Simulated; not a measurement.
# BSiH₅ (singlet): wave-function methods side by side at distance B1–H4 along a hydrogen transfer = 1.398 Å, cc-pVDZ, part 2 of 2

Gaussian basis; cc-pVDZ, core rule «outside noble gas», up to 6 orbitals frozen.

## 8. CCSDT(Q) on UHF

in.yaml

```yaml
crystal:
  periodic: [false, false, false]
  atoms:
    - {symbol: B, position_ang: [-2.327918, 0.040114, 0.000000]}
    - {symbol: H, position_ang: [-2.924651, 1.073685, 0.000000]}
    - {symbol: H, position_ang: [-2.924651, -0.993457, 0.000000]}
    - {symbol: H, position_ang: [-0.929918, 0.040114, 0.000000]}
    - {symbol: Si, position_ang: [1.022082, 0.040114, 0.000000]}
    - {symbol: H, position_ang: [1.634263, -0.834170, 1.090012]}
    - {symbol: H, position_ang: [1.634262, -0.834170, -1.090012]}
basis:
  gaussian: {orbitals: cc-pVDZ}
magnetization: {spin_polarized: true, initial_magnetization: 0}
correlation: {method: ccsdt_q, electrons: outside_noble_gas}
```

The run is started by

```sh
dft run in.yaml --threads 1 --pin off --events-out ev --progress --plain --max-ram 2393MiB
```

Standard output, cut to the lines that bear on the results:

```text
Functional definition: HF
  name "HF"
  cite "Fock, Z. Phys. 61, 126 (1930) doi:10.1007/BF01340294"
  parent pbe
[...]
1079 factors; integrals over basis functions are off by at most 2.2e-7 eV
[...]
mean field -8609.09616591 eV, -316.3784486421 hartree, gradient 2.5e-6 eV, S^2 0.317087; 6 other end points of the search recorded, 0 dependent functions left out
determinant -8609.09616591 eV, -316.3784486421 hartree, with singles and doubles -8615.57321848 eV, -316.6164759338 hartree
determinant -8607.51745978 eV, -316.3204322619 hartree, with singles and doubles -8613.85267681 eV, -316.5532471936 hartree
determinant -8606.80266533 eV, -316.2941640505 hartree, with singles and doubles -8613.03798544 eV, -316.5233078382 hartree
determinant -8609.04467183 eV, -316.3765562698 hartree, with singles and doubles -8615.60457849 eV, -316.6176283930 hartree
determinant -8609.09616591 eV, -316.3784486421 hartree, with singles and doubles -8615.58925486 eV, -316.6170652598 hartree
determinant -8609.04467183 eV, -316.3765562698 hartree, with singles and doubles -8615.60449524 eV, -316.6176253338 hartree
6 core orbitals not correlated: weight in the atoms' cores, before any rotation towards them, 1.000 or more for the frozen orbitals, at most 0.000 for the correlated occupied ones
reference -8609.04467183 eV, -316.3765562698 hartree; 6, 6 occupied and 45, 45 virtual orbitals, 1079 factors
second order -5.17496063 eV of doubles, -0.00000000 eV of singles
cycle   1  -6.16854309 eV  change   -9.9e-1 eV  update   8.4e-2
[...]
cycle  18  -6.73954812 eV  change    4.1e-8 eV  update   1.1e-6
perturbative correction -0.00633709 eV, -0.0002328839 hartree
Total energy: -8615.79055704 eV, -316.6244629788 hartree
```

It took 76 s on 1 thread of Arm Neoverse V1, shared host; peak memory 0.69 GiB.

From the report: ⟨S²⟩ of the determinant 0.000 (pure singlet: 0.00); correlation -6.7459 eV; T1 0.014; largest double amplitude 0.11.

## 9. CASSCF and MRCISD+Q, 2 electrons in 2 orbitals

in.yaml: that of step 8 with these lines changed.

```diff
@@ -12,3 +12,2 @@
   gaussian: {orbitals: cc-pVDZ}
-magnetization: {spin_polarized: true, initial_magnetization: 0}
-correlation: {method: ccsdt_q, electrons: outside_noble_gas}
+correlation: {method: fic_mrcisd_q, electrons: outside_noble_gas, active_space: {window: {electrons: 2, orbitals: 2}}}
```

The command is unchanged.

Standard output, cut to the lines that bear on the results:

```text
Functional definition: HF
  name "HF"
  cite "Fock, Z. Phys. 61, 126 (1930) doi:10.1007/BF01340294"
  parent pbe
[...]
530 factors; integrals over basis functions are off by at most 1.4e-3 eV
[...]
mean field -8609.04464953 eV, -316.3765554500 hartree, gradient 1.6e-6 eV, S^2 0.000000; 0 other end points of the search recorded, 0 dependent functions left out; unrestricted orbitals would lower it
reference -8609.04464953 eV, -316.3765554500 hartree; 12, 12 occupied and 45, 45 virtual orbitals, 530 factors
state -8609.48856484 eV, -316.3928690368 hartree
contracted CI cycle   1: correlation 0.00000000 eV, 0.0000000000 hartree, residual 1.85e1 eV
contracted CI cycle   2: correlation -5.47448441 eV, -0.2011835914 hartree, residual 2.66e0 eV
contracted CI cycle   3: correlation -5.61393375 eV, -0.2063082600 hartree, residual 7.47e-1 eV
[...]
contracted CI cycle   5: correlation -5.59366147 eV, -0.2055632674 hartree, residual 2.01e-1 eV
contracted CI cycle   6: correlation -5.59466858 eV, -0.2056002781 hartree, residual 8.63e-2 eV
contracted CI cycle   7: correlation -5.59483772 eV, -0.2056064940 hartree, residual 3.69e-2 eV
contracted CI cycle   8: correlation -5.59486677 eV, -0.2056075613 hartree, residual 1.57e-2 eV
contracted CI cycle   9: correlation -5.59487188 eV, -0.2056077493 hartree, residual 6.08e-3 eV
contracted CI cycle  10: correlation -5.59487259 eV, -0.2056077752 hartree, residual 2.26e-3 eV
contracted CI cycle  11: correlation -5.59487269 eV, -0.2056077789 hartree, residual 8.95e-4 eV
state -8609.48407194 eV, -316.3927039257 hartree; corrected -8615.74618601 eV, -316.6228323733 hartree
state -8609.48856484 eV, -316.3928690368 hartree; corrected -8615.75148801 eV, -316.6230272182 hartree
the orbitals are reached from a further start. From the first start the search ends at -8609.48406934 eV, -316.3927038302 hartree
Total energy: -8615.75148801 eV, -316.6230272182 hartree
```

Wall time 1.8 s (1 thread of Arm Neoverse V1, shared host).

From the report: 4 determinants; active occupations 1.93, 0.07.

## 10. CASSCF and NEVPT2, 2 electrons in 2 orbitals

in.yaml: that of step 9 with these lines changed.

```diff
@@ -12,2 +12,2 @@
   gaussian: {orbitals: cc-pVDZ}
-correlation: {method: fic_mrcisd_q, electrons: outside_noble_gas, active_space: {window: {electrons: 2, orbitals: 2}}}
+correlation: {method: sc_nevpt2, electrons: outside_noble_gas, active_space: {window: {electrons: 2, orbitals: 2}}}
```

Same command.

Standard output, cut to the lines that bear on the results:

```text
Functional definition: HF
  name "HF"
  cite "Fock, Z. Phys. 61, 126 (1930) doi:10.1007/BF01340294"
  parent pbe
[...]
530 factors; integrals over basis functions are off by at most 1.4e-3 eV
[...]
mean field -8609.04464953 eV, -316.3765554500 hartree, gradient 1.6e-6 eV, S^2 0.000000; 0 other end points of the search recorded, 0 dependent functions left out; unrestricted orbitals would lower it
reference -8609.04464953 eV, -316.3765554500 hartree; 12, 12 occupied and 45, 45 virtual orbitals, 530 factors
state -8609.48856484 eV, -316.3928690368 hartree
state -8609.48856484 eV, -316.3928690368 hartree; corrected -8614.25220241 eV, -316.5679294887 hartree
state -8609.48407194 eV, -316.3927039257 hartree
state -8609.48407194 eV, -316.3927039257 hartree; corrected -8614.15741946 eV, -316.5644462797 hartree
state -8609.48856484 eV, -316.3928690368 hartree; corrected -8614.25220241 eV, -316.5679294887 hartree
the orbitals are reached from a further start. From the first start the search ends at -8609.48406934 eV, -316.3927038302 hartree
Total energy: -8614.25220241 eV, -316.5679294887 hartree
```

It took 1.4 s on 1 thread of Arm Neoverse V1, shared host.

From the report: 4 determinants; active occupations 1.93, 0.07.

## 11. CASSCF and MRCISD+Q, 8 electrons in 8 orbitals

in.yaml: that of step 10 with these lines changed.

```diff
@@ -12,2 +12,2 @@
   gaussian: {orbitals: cc-pVDZ}
-correlation: {method: sc_nevpt2, electrons: outside_noble_gas, active_space: {window: {electrons: 2, orbitals: 2}}}
+correlation: {method: fic_mrcisd_q, electrons: outside_noble_gas, active_space: {window: {electrons: 8, orbitals: 8}}}
```

Same command.

Standard output, cut to the lines that bear on the results:

```text
Functional definition: HF
  name "HF"
  cite "Fock, Z. Phys. 61, 126 (1930) doi:10.1007/BF01340294"
  parent pbe
[...]
530 factors; integrals over basis functions are off by at most 1.4e-3 eV
[...]
mean field -8609.04464953 eV, -316.3765554500 hartree, gradient 1.6e-6 eV, S^2 0.000000; 0 other end points of the search recorded, 0 dependent functions left out; unrestricted orbitals would lower it
reference -8609.04464953 eV, -316.3765554500 hartree; 12, 12 occupied and 45, 45 virtual orbitals, 530 factors
state -8610.84570455 eV, -316.4427430013 hartree
contracted CI cycle   1: correlation 0.00000000 eV, 0.0000000000 hartree, residual 1.67e1 eV
contracted CI cycle   2: correlation -4.35331139 eV, -0.1599812426 hartree, residual 3.06e0 eV
contracted CI cycle   3: correlation -4.50623585 eV, -0.1656011130 hartree, residual 7.10e-1 eV
contracted CI cycle   4: correlation -4.51460274 eV, -0.1659085904 hartree, residual 1.76e-1 eV
contracted CI cycle   5: correlation -4.51510223 eV, -0.1659269464 hartree, residual 5.15e-2 eV
contracted CI cycle   6: correlation -4.51514832 eV, -0.1659286401 hartree, residual 1.74e-2 eV
contracted CI cycle   7: correlation -4.51515395 eV, -0.1659288471 hartree, residual 6.17e-3 eV
contracted CI cycle   8: correlation -4.51515467 eV, -0.1659288738 hartree, residual 2.18e-3 eV
contracted CI cycle   9: correlation -4.51515476 eV, -0.1659288771 hartree, residual 8.41e-4 eV
state -8610.84570455 eV, -316.4427430013 hartree; corrected -8615.75299502 eV, -316.6230825999 hartree
Total energy: -8615.75299502 eV, -316.6230825999 hartree
```

Wall time 10 s (1 thread of Arm Neoverse V1, shared host).

From the report: 2,500 determinants; active occupations 1.98, 1.97, 1.97, 1.92, 0.08, 0.03, 0.02, 0.02.

## 12. CASSCF and NEVPT2, 8 electrons in 8 orbitals

in.yaml: that of step 11 with these lines changed.

```diff
@@ -12,2 +12,2 @@
   gaussian: {orbitals: cc-pVDZ}
-correlation: {method: fic_mrcisd_q, electrons: outside_noble_gas, active_space: {window: {electrons: 8, orbitals: 8}}}
+correlation: {method: sc_nevpt2, electrons: outside_noble_gas, active_space: {window: {electrons: 8, orbitals: 8}}}
```

Same command.

Standard output:

```text
Functional definition: HF
  name "HF"
  cite "Fock, Z. Phys. 61, 126 (1930) doi:10.1007/BF01340294"
  parent pbe
  exchange = exact_x
  correlation = 0
530 factors; integrals over basis functions are off by at most 1.4e-3 eV
mean field evaluation 1: about -8608.0421 eV, gradient 1.3e1 eV
mean field evaluation 2: about -8608.0433 eV, gradient 1.3e1 eV
mean field evaluation 4: about -8609.0391 eV, gradient 8.4e-1 eV
mean field evaluation 8: about -8609.0446 eV, gradient 5.4e-4 eV
mean field -8609.04464953 eV, -316.3765554500 hartree, gradient 1.6e-6 eV, S^2 0.000000; 0 other end points of the search recorded, 0 dependent functions left out; unrestricted orbitals would lower it
reference -8609.04464953 eV, -316.3765554500 hartree; 12, 12 occupied and 45, 45 virtual orbitals, 530 factors
state -8610.84570455 eV, -316.4427430013 hartree
state -8610.84570455 eV, -316.4427430013 hartree; corrected -8614.44405905 eV, -316.5749800901 hartree
Total energy: -8614.44405905 eV, -316.5749800901 hartree
```

Wall time 8.5 s (1 thread of Arm Neoverse V1, shared host).

From the report: 2,500 determinants; active occupations 1.98, 1.97, 1.97, 1.92, 0.08, 0.03, 0.02, 0.02.

## 13. All levels against the top one

No level here is safe as a reference; RCCSDT(Q) serves as a yardstick only. Rows without a time come out of other runs: HF, MP2 and CCSD of CCSD(T), CCSDT of CCSDT(Q), CASSCF and MRCISD of the multireference runs. The times of RCCSD(T) include forces.

Differences are taken before rounding.

| method | energy from the lowest RHF (meV) | from RCCSDT(Q) (meV) | time |
| --- | --- | --- | --- |
| RHF | 0.0 | +6745.9 |  |
| UHF | -51.5 | +6694.4 | 1.4 s |
| RMP2 | -5174.9 | +1571.0 |  |
| CISD | -5948.4 | +797.5 | 1.4 s |
| RCCSD | -6559.8 | +186.1 |  |
| RCCSD(T) | -6706.1 | +39.8 | 2.8 s |
| BCCD(T) | -6706.3 | +39.6 | 0.96 s |
| RCCSDT | -6739.6 | +6.3 |  |
| RCCSDT(Q) | -6745.9 | 0 | 20 s |
| CASSCF pair | -443.9 | +6302.0 |  |
| NEVPT2 pair | -5207.6 | +1538.4 | 1.4 s |
| MRCISD pair | -6071.8 | +674.1 |  |
| MRCISD+Q pair | -6706.8 | +39.1 | 1.8 s |
| CASSCF frontier | -1801.1 | +4944.9 |  |
| NEVPT2 frontier | -5399.4 | +1346.5 | 8.5 s |
| MRCISD frontier | -6316.2 | +429.7 |  |
| MRCISD+Q frontier | -6708.3 | +37.6 | 10 s |

Among the levels timed on like hardware and quicker than the yardstick, those that no quicker one beats, quickest first: BCCD(T) (0.96 s, +39.6 meV); MRCISD+Q pair (1.8 s, +39.1 meV); MRCISD+Q frontier (10 s, +37.6 meV).

Not comparable, so not listed: CCSD(T) on UHF; CCSDT(Q) on UHF (they don't share determinant, frozen orbitals or solution with the rows shown, or repeat one).

## 14. Summary of results

What follows sums up all 2 parts.

| quantity | value |
| --- | --- |
| RCCSDT(Q) below the RHF energy | -6.7459 eV |
| RMP2 from RCCSDT(Q) | +1571.0 meV |
| RCCSD from RCCSDT(Q) | +186.1 meV |
| RCCSD(T) from RCCSDT(Q) | +39.8 meV |
| NEVPT2 pair from RCCSDT(Q) | +1538.4 meV |
| MRCISD+Q pair from RCCSDT(Q) | +39.1 meV |
| NEVPT2 frontier from RCCSDT(Q) | +1346.5 meV |
| T1 diagnostic | 0.014 |

In words: RCCSD(T) misses by +39.8 meV, 0.6 % of the correlation energy. Warnings: restricted reference is unstable; spin contamination.
